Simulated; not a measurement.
With the unnamed program at the LDA level (PAW), LiBr in the rock salt structure (Fm-3m) relaxes to a = 5.310 Å. Li has 6 nearest neighbours from 2.65 Å (octahedral); Br has 6 nearest neighbours from 2.65 Å (octahedral). Against the elements it lies at -1.60 eV/atom, with no fitted shifts.

The Kohn–Sham gap is 5.14 eV (smallest direct gap 5.15 eV). The valence maximum lies on the K–Γ line, 78 % of the way from K and the conduction minimum at Γ. The electron mass is 0.34 mₑ (isotropic). The hole mass is 0.41, 1.5, 9.0 mₑ (principal values).

An equation-of-state fit gives a bulk modulus of 33.3 GPa. The relaxed-ion elastic constants in GPa are C11 = 62.1, C12 = 19.0, C44 = 22.1. The elastic constants imply a Debye temperature near 296 K. Perturbation theory gives ε∞ = 3.69. Letting the ions move raises it to ε0 = 11.6. Born charges are Li +1.21, Br -1.21 e. The phonon dispersion is stable (no imaginary branch). Without the LO–TO term the highest mode at Γ lies at 196 cm⁻¹.

Measured, for comparison: gap (eV) 7.60 [temperature not stated; as given in arXiv:2211.14644] against 5.14 (no spin–orbit coupling); a (Å) 5.459 [0 K or low temperature; as given in Klaus Doll, Hermann Stoll, Physical review. B, Condensed matter (1998), arXiv:cond-mat/9801031] against 5.310; B₀ (GPa) 26.3 [0 K or low temperature; 4 K; as given in Klaus Doll, Hermann Stoll, Physical review. B, Condensed matter (1998), arXiv:cond-mat/9801031] against 33.3. The calculation is for a static lattice.

The LDA relaxation kept the symmetry of its start. The references are the lowest solids computed at this level, not always the standard phases. Spin–orbit coupling is left out wherever it is not named.

Potentials: the later of the program's two PAW sets.
